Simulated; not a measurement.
Chalcopyrite AgAlS2 was calculated with LDA (plane waves, PAW).

Numerical settings: plane-wave cutoff 520 eV, 8×8×8 k mesh, Fermi–Dirac smearing 0.01 eV, no spin polarisation, scalar-relativistic PAW data made under PBE.

Computed at the level's own relaxed cell.

Predict the band gap, lattice constant a, c axis length and bulk modulus B0.


* **band gap**: 1.82 eV (on the SCF k mesh)
* **lattice constant a**: 5.553 Å
* **c axis length**: 10.408 Å
* **bulk modulus B0**: 82.6 GPa

Measured, for comparison: band gap 3.6 eV (temperature not stated, not corrected to a static lattice, direct or pseudo-direct at Γ; as tabulated in Ghosh et al. (2024), arXiv:2401.16805).

Note: the bulk modulus is −V dP/dV from two relaxed cells at ±2 % in volume.

Spin–orbit coupling is not included.

The computed numbers hold no vibrational or temperature effects.

It cost very roughly 7 core-minutes of CPU time.
